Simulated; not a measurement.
**Si2O (singlet): trial inputs and their diagnosis**

1 input is run for Si2O (singlet) as typed; the log has to tell whether the result can be used and what must change.

Method: the settings change from run to run; program: unnamed code, Gaussian basis.

41 further runs of the same task are left out: 10 for a known fault of the program, 19 that didn't finish, 12 set aside as unsound or not needed.

## (1) The system

The geometry is a PBE0/def2-TZVP stationary point (not a proven minimum) of the parent state, kept for this charge and spin.

3 atoms, charge 0, spin multiplicity 1.

Atoms are counted from 1 here; the program's logs count them from 0.

Bond lengths: Si1–O2 1.638 Å, O2–Si3 1.638 Å. Angles: Si1–O2–Si3 180.0°.

## (2) Try 1

Contents of in.yaml:

```yaml
crystal:
  periodic: [false, false, false]
  atoms:
    - {symbol: Si, position_ang: [0.000000, 0.000000, 1.638100]}
    - {symbol: O, position_ang: [0.000000, 0.000000, 0.000000]}
    - {symbol: Si, position_ang: [0.000000, 0.000000, -1.638100]}
basis:
  gaussian: {orbitals: cc-pVDZ}
correlation: {method: fic_mrcisd_q, electrons: all, active_space: {window: {electrons: 2, orbitals: 2}, states: [{multiplicity: 1, irrep: T2g, weights: [1]}]}}
```

On the command line:

```bash
> dft run in.yaml --threads 1 --pin off --events-out ev --progress --plain --max-ram 2393MiB
```

The log of the run:

```text
Functional definition: HF
  name "HF"
  cite "Fock, Z. Phys. 61, 126 (1930) doi:10.1007/BF01340294"
  parent pbe
  exchange = exact_x
  correlation = 0
907 factors; integrals over basis functions are off by at most 1.9e-7 eV
mean field evaluation 1: about -17756.6244 eV, gradient 3.0e1 eV
mean field evaluation 2: about -17756.8048 eV, gradient 3.0e1 eV
mean field evaluation 4: about -17758.6037 eV, gradient 1.8e0 eV
mean field evaluation 8: about -17758.6380 eV, gradient 9.9e-2 eV
mean field evaluation 16: about -17758.3317 eV, gradient 5.9e0 eV
mean field evaluation 32: about -17756.4942 eV, gradient 2.1e0 eV
mean field -17758.63811221 eV, -652.6179133864 hartree, gradient 3.4e-6 eV, S^2 0.000000; 1 other end points of the search recorded, 0 dependent functions left out; unrestricted orbitals would lower it
reference -17758.63811221 eV, -652.6179133864 hartree; 18, 18 occupied and 32, 32 virtual orbitals, 907 factors
Error: the irrep T2g is not accepted for these orbitals, which take Ag, B3u, B2u, B1g, B1u, B2g, B3g, Au, or 1 to 8
```

Run time: 0.66 s. Hardware: 1 thread of Arm Neoverse V2, shared host.

What is wrong: The run stopped with an error. The symmetry label isn't in the molecule's group. Fix: name an irrep that the log lists.

## (3) How the runs ended

| try | level | ended | cause | time |
| --- | --- | --- | --- | --- |
| 1 | MRCISD+Q(2,2)/cc-pVDZ | stopped by an error | the symmetry label isn't in the molecule's group | 0.66 s |

1 stopped by an error.
